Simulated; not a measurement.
# SiO+ (quartet): one geometry, many settings

What do other methods and options give for SiO+ (quartet) at this geometry, and how long do they take?

Program: an electronic-structure code, Gaussian basis. Level of theory: the settings change from run to run. These are calculated values, not measurements.

21 further runs of the same task are left out: 7 that didn't finish, 14 set aside as unsound or not needed.

### Step 1. The system

The geometry is a PBE0/def2-TZVP stationary point (not a proven minimum) of the parent state, kept for this charge and spin.

2 atoms, charge 1, spin multiplicity 4.

Atoms are counted from 1 here; the program's logs count them from 0.

Bond lengths: Si1–O2 1.724 Å.

### Step 2. CASCI(5,8)/cc-pVDZ

in.yaml reads:

```yaml
crystal:
  periodic: [false, false, false]
  atoms:
    - {symbol: Si, position_ang: [0.000000, 0.000000, 0.000000]}
    - {symbol: O, position_ang: [0.000000, 0.000000, 1.723500]}
basis:
  gaussian: {orbitals: cc-pVDZ, point_charges: [{charge: 0.50, position_ang: [4.405, -0.748, -0.254]}]}
total_charge: 1
magnetization: {spin_polarized: false, initial_magnetization: 3}
correlation: {active_space: {window: {electrons: 5, orbitals: 8}, fixed_orbitals: true}}
```

Started as:

```bash
$ dft run in.yaml --threads 1 --pin off --events-out ev --progress --plain --max-ram 2393MiB
```

Standard output:

```text
Functional definition: HF
  name "HF"
  cite "Fock, Z. Phys. 61, 126 (1930) doi:10.1007/BF01340294"
  parent pbe
  exchange = exact_x
  correlation = 0
314 factors; integrals over basis functions are off by at most 6.1e-4 eV
mean field evaluation 1: about -9880.2063 eV, gradient 3.7e1 eV
mean field evaluation 2: about -9880.2617 eV, gradient 3.7e1 eV
mean field evaluation 4: about -9884.3094 eV, gradient 7.6e0 eV
mean field evaluation 8: about -9884.6874 eV, gradient 1.1e0 eV
mean field evaluation 16: about -9884.6955 eV, gradient 8.0e-2 eV
mean field evaluation 32: about -9884.9688 eV, gradient 1.3e-4 eV
mean field evaluation 64: about -9884.9685 eV, gradient 2.2e-2 eV
mean field evaluation 96: about -9884.9682 eV, gradient 3.5e-2 eV
mean field evaluation 128: about -9884.9653 eV, gradient 9.3e-2 eV
mean field evaluation 160: about -9883.2115 eV, gradient 9.6e0 eV
mean field evaluation 192: about -9884.9687 eV, gradient 1.5e-2 eV
mean field evaluation 224: about -9884.9558 eV, gradient 1.2e-1 eV
mean field -9884.96882938 eV, -363.2659042073 hartree, gradient 1.9e-6 eV, S^2 3.750000; 13 other end points of the search recorded, 0 dependent functions left out
reference -9884.96882938 eV, -363.2659042073 hartree; 12, 9 occupied and 20, 23 virtual orbitals, 314 factors
state -9885.09545560 eV, -363.2705576349 hartree
Total energy: -9885.09545560 eV, -363.2705576349 hartree
```

Run time: 0.72 s. Hardware: 1 thread of Arm Neoverse V2, shared host.

From the report: 560 determinants; active occupations 1.96, 1.03, 1.00, 0.97, 0.04, 0.00, 0.00, 0.00.

### Step 3. NEVPT2(9,6)/6-31G*

in.yaml reads:

```yaml
crystal:
  periodic: [false, false, false]
  atoms:
    - {symbol: Si, position_ang: [0.000000, 0.000000, 0.000000]}
    - {symbol: O, position_ang: [0.000000, 0.000000, 1.723500]}
basis:
  gaussian: {orbitals: "6-31G*"}
total_charge: 1
magnetization: {spin_polarized: false, initial_magnetization: 3}
hamiltonian: {pseudopotentials: {relativity: scalar}}
correlation: {method: sc_nevpt2, electrons: outside_noble_gas, active_space: {window: {electrons: 9, orbitals: 6}}}
```

The command is unchanged.

Standard output (excerpt; [...] marks lines left out):

```text
Functional definition: HF
  name "HF"
  cite "Fock, Z. Phys. 61, 126 (1930) doi:10.1007/BF01340294"
  parent pbe
[...]
292 factors; integrals over basis functions are off by at most 7.2e-4 eV
[...]
mean field -9902.16584424 eV, -363.8978828466 hartree, gradient 3.1e-6 eV, S^2 3.750000; 14 other end points of the search recorded, 0 dependent functions left out
reference -9902.16584424 eV, -363.8978828466 hartree; 12, 9 occupied and 22, 25 virtual orbitals, 292 factors
state -9902.16975091 eV, -363.8980264144 hartree
state -9902.16975091 eV, -363.8980264144 hartree; corrected -9906.38741222 eV, -364.0530226084 hartree
Total energy: -9906.38741222 eV, -364.0530226084 hartree
Relativity: scalar
```

Run time: 1.1 s. Hardware: 1 thread of Arm Neoverse V2, shared host.

From the report: 4 determinants; active occupations 2.00, 2.00, 2.00, 1.00, 1.00, 1.00.

### Step 4. BCCD/STO-3G

in.yaml reads:

```yaml
crystal:
  periodic: [false, false, false]
  atoms:
    - {symbol: Si, position_ang: [0.000000, 0.000000, 0.000000]}
    - {symbol: O, position_ang: [0.000000, 0.000000, 1.723500]}
basis:
  gaussian: {orbitals: STO-3G}
total_charge: 1
magnetization: {spin_polarized: false, initial_magnetization: 3}
hamiltonian: {xc: {name: PBE0}}
correlation: {method: bccd, electrons: outside_noble_gas}
```

The command is unchanged.

Standard output (excerpt; [...] marks lines left out):

```text
Functional definition: PBE0
  name "PBE0"
  cite "Adamo & Barone, J. Chem. Phys. 110, 6158 (1999) doi:10.1063/1.478522"
  cite "Perdew, Burke & Ernzerhof, Phys. Rev. Lett. 77, 3865 (1996) doi:10.1103/PhysRevLett.77.3865"
  parent pbe
[...]
161 factors; integrals over basis functions are off by at most 2.3e-5 eV
[...]
mean field -9787.10720621 eV, -359.6695558885 hartree, gradient 6.6e-7 eV, S^2 3.750000; 8 other end points of the search recorded, 0 dependent functions left out
[...]
6 core orbitals not correlated: weight in the atoms' cores, before any rotation towards them, 1.000 or more for the frozen orbitals, at most 0.000 for the correlated occupied ones
reference -9771.23288830 eV, -359.0861854656 hartree; 6, 3 occupied and 2, 5 virtual orbitals, 161 factors
second order -1.36620274 eV of doubles, -0.31703965 eV of singles
cycle   1  -1.63150792 eV  change    3.9e-2 eV  update   1.1e-1
[...]
cycle  16  -1.96340702 eV  change    8.7e-7 eV  update   6.6e-6
WARN: the results are in doubt because among natural orbitals full CI differs from the method by -0.408 eV
Total energy: -9773.19629532 eV, -359.1583393426 hartree
In doubt: among natural orbitals full CI differs from the method by -0.408 eV
```

Run time: 1.2 s. Hardware: 1 thread of Arm Neoverse V2, shared host.

From the report: correlation -1.9634 eV; largest double amplitude 0.26. Mind the lines of doubt at the end of the log.

### Step 5. MP2 on ROHF/STO-3G

in.yaml reads:

```yaml
crystal:
  periodic: [false, false, false]
  atoms:
    - {symbol: Si, position_ang: [0.000000, 0.000000, 0.000000]}
    - {symbol: O, position_ang: [0.000000, 0.000000, 1.723500]}
basis:
  gaussian: {orbitals: STO-3G, fitting: {mean_field: def2-universal-jkfit}}
total_charge: 1
magnetization: {spin_polarized: false, initial_magnetization: 3}
correlation: {method: mp2, electrons: valence}
scf: {lower_state_search: light}
```

Launched as before.

Standard output (excerpt; [...] marks lines left out):

```text
Functional definition: HF
  name "HF"
  cite "Fock, Z. Phys. 61, 126 (1930) doi:10.1007/BF01340294"
  parent pbe
[...]
205 factors; integrals over basis functions are off by at most 7.5e-3 eV
[...]
mean field -9771.81344144 eV, -359.1075203999 hartree, gradient 2.1e-6 eV, S^2 3.750000; 15 other end points of the search recorded, 0 dependent functions left out
[...]
6 core orbitals not correlated: weight in the atoms' cores, before any rotation towards them, 1.000 or more for the frozen orbitals, at most 0.000 for the correlated occupied ones
reference -9771.81344144 eV, -359.1075203999 hartree; 6, 3 occupied and 2, 5 virtual orbitals, 205 factors
second order -0.51820435 eV of doubles, -0.03460909 eV of singles
Total energy: -9772.36625488 eV, -359.1278359191 hartree
```

Wall time 0.3 s (1 thread of Arm Neoverse V2, shared host).

### Step 6. CCSDT(Q)/B on UHF/cc-pVDZ

in.yaml reads:

```yaml
crystal:
  periodic: [false, false, false]
  atoms:
    - {symbol: Si, position_ang: [0.000000, 0.000000, 0.000000]}
    - {symbol: O, position_ang: [0.000000, 0.000000, 1.723500]}
basis:
  gaussian: {orbitals: cc-pVDZ}
total_charge: 1
magnetization: {spin_polarized: true, initial_magnetization: 3}
correlation: {method: ccsdt_q_b, electrons: valence}
scf: {lower_state_search: light}
output: {forces: true}
```

The command is unchanged.

Standard output (excerpt; [...] marks lines left out):

```text
Functional definition: HF
  name "HF"
  cite "Fock, Z. Phys. 61, 126 (1930) doi:10.1007/BF01340294"
  parent pbe
[...]
547 factors; integrals over basis functions are off by at most 1.8e-7 eV
[...]
mean field -9886.82246068 eV, -363.3340239011 hartree, gradient 3.1e-6 eV, S^2 3.788107; 17 other end points of the search recorded, 0 dependent functions left out
determinant -9886.82246068 eV, -363.3340239011 hartree, with singles and doubles -9892.15593379 eV, -363.5300254227 hartree
determinant -9886.54354676 eV, -363.3237740035 hartree, with singles and doubles -9891.81464429 eV, -363.5174832647 hartree
determinant -9886.08804912 eV, -363.3070347741 hartree, with singles and doubles -9890.90518307 eV, -363.4840611813 hartree
determinant -9883.59905345 eV, -363.2155658703 hartree, with singles and doubles -9888.83163121 eV, -363.4078595562 hartree
determinant -9886.82246068 eV, -363.3340239011 hartree, with singles and doubles -9892.16407139 eV, -363.5303244741 hartree
determinant -9886.54354676 eV, -363.3237740035 hartree, with singles and doubles -9891.81762110 eV, -363.5175926607 hartree
6 core orbitals not correlated: weight in the atoms' cores, before any rotation towards them, 1.000 or more for the frozen orbitals, at most 0.000 for the correlated occupied ones
reference -9886.82246068 eV, -363.3340239011 hartree; 6, 3 occupied and 20, 23 virtual orbitals, 547 factors
second order -4.68994273 eV of doubles, -0.00000000 eV of singles
cycle   1  -5.00456868 eV  change   -3.1e-1 eV  update   8.9e-2
[...]
cycle  36  -5.68774187 eV  change    3.4e-7 eV  update   2.5e-7
perturbative correction -0.08066823 eV, -0.0029645027 hartree
WARN: these amplitudes may be one of several solutions (largest doubles amplitude 0.59, level shift 0.00 eV)
[...]
Total energy: -9892.59087078 eV, -363.5460090623 hartree
Atom 0 at     0.000000     0.000000     0.000000 Å, force     0.000000    -0.000000    -1.172616 eV/Å
Atom 1 at     0.000000     0.000000     1.723500 Å, force    -0.000000    -0.000000     1.172616 eV/Å
Dipole moment:     0.000000     0.000000    -0.590170 e Å
```

Run time: 40 s. Hardware: 1 thread of Arm Neoverse V2, shared host; peak memory 0.39 GiB.

From the report: ⟨S²⟩ of the determinant 3.788 (pure quartet: 3.75); correlation -5.7684 eV; T1 0.038; largest double amplitude 0.59. The report flags that the cluster equations may have other roots.

### Step 7. All runs side by side

 † marks a result that the program doubts.

```
                                     level         correlated  functions  energy (eV)    time
CASCI(5,8)/cc-pVDZ (beside a point charge)                            32   -9885.0955  0.72 s
       NEVPT2(9,6)/6-31G* (relativity set)  outside noble gas         34   -9906.3874   1.1 s
          BCCD/STO-3G (on PBE0 orbitals) †  outside noble gas         14   -9773.1963   1.2 s
                        MP2 on ROHF/STO-3G            valence         14   -9772.3663   0.3 s
               CCSDT(Q)/B on UHF/cc-pVDZ †            valence         32   -9892.5909    40 s
```

### Step 8. What came out

| quantity | value |
| --- | --- |
| runs | 5 |
| quickest | MP2 on ROHF/STO-3G, 0.3 s |
| slowest | CCSDT(Q)/B on UHF/cc-pVDZ †, 40 s |

Total energies in different bases, with other cores or another treatment of relativity can't be set against each other. CCSDT(Q)/B on UHF/cc-pVDZ † took 133 times as long as MP2 on ROHF/STO-3G; the jobs differ in more than the method.
